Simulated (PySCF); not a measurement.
# Computed and published core binding energies of `ClC(Cl)(Cl)Cl`

What was measured (core binding energies): Cl 2p3/2 of Cl1/Cl3/Cl4/Cl5 206.84 eV [1]; C 1s of C2 296.32 eV [2]; C 1s of C2 296.33 eV [3]. Sources and the comparison follow the method.

Species: CCl₄.
Z-matrix (Å and degrees, GFN2-xTB geometry), rows numbered from 1:
```
Cl
C   1  1.7688
Cl  2  1.7692  1  109.48
Cl  2  1.7692  1  109.49  3  -120.01
Cl  2  1.7693  1  109.46  3   120.00
```

Computed, not measured: delta-SCF UKS SCAN, pcX-2 on the ionised atom, pcseg-1 elsewhere, spin-free X2C in PySCF 2.14.0. Each binding energy is the total energy of the core-ionised species, with the hole localised on one atom, minus that of the ground state; both are solved self-consistently, so orbital relaxation is included.

| atom | environment | level | this calculation (eV) | reference (eV) | difference (eV) | source |
| --- | --- | --- | --- | --- | --- | --- |
| Cl1/Cl3/Cl4/Cl5 | chlorine bonded to C | Cl 2p3/2 | 207.10 | 206.84 | +0.26 | [1] |
| C2 | carbon bonded to 4 Cl | C 1s | 296.89 | 296.32 | +0.57 | [2] |
| C2 | carbon bonded to 4 Cl | C 1s | 296.89 | 296.33 | +0.56 | [3] |

[1] measured, gas; Jolly, Perry, The calculation of atomic charges by an electronegativity equalization procedure, LBL-2565 (Inorg. Chem. 1974, 13, 2686) Note: scanned preprint of 1974; its energy scale lies about 0.1-0.2 eV below the 1984 compilation (compare Si(CH3)4 105.82 with 105.96).
[2] measured, gas; Wang, Chong, Molecules 2025, 30, 2887 (The role of exchange energy in modeling core-electron binding energies of strongly polar bonds) Note: vertical.
[3] measured, gas; Thomas, Saethre, Boerve, Bozek, Huttula, Kukk, J. Phys. Chem. A 2004, 108, 4983 (carbon 1s photoelectron spectroscopy of halomethanes) Note: vertical.

Q: How far is it from the measured entries?

A: Over the 3 different measured values (2 distinct lines) the mean signed difference is +0.46 eV, the mean unsigned one 0.46 eV and the largest 0.57 eV. The calculation is vertical and has no vibrational structure, and measured positions depend on the energy calibration.

Q: What does the calculation give for the levels without a reference value here?

A: Cl1/Cl3/Cl4/Cl5 Cl 1s 2829.68 eV.

Atoms equivalent by their bonding share one computed value, that of the first of them. The 2p values aren't plain energy differences: one relaxed spin-free 2p hole is combined with a matrix within the shell (ground-state 2p orbital-energy differences and spin–orbit coupling). 2p3/2, the mean of its two sublevels, lies a third of the splitting below the shell's mean and 2p1/2 two thirds above it; the statistical areas are 2:1. 2p1/2 minus 2p3/2 (ligand field included): Cl 1.65 eV. Isolated species at its GFN2-xTB geometry, gas phase.

Run time: the PySCF run behind this (5 atoms in its input) took 7.7 s of wall time on one thread (processor not recorded).
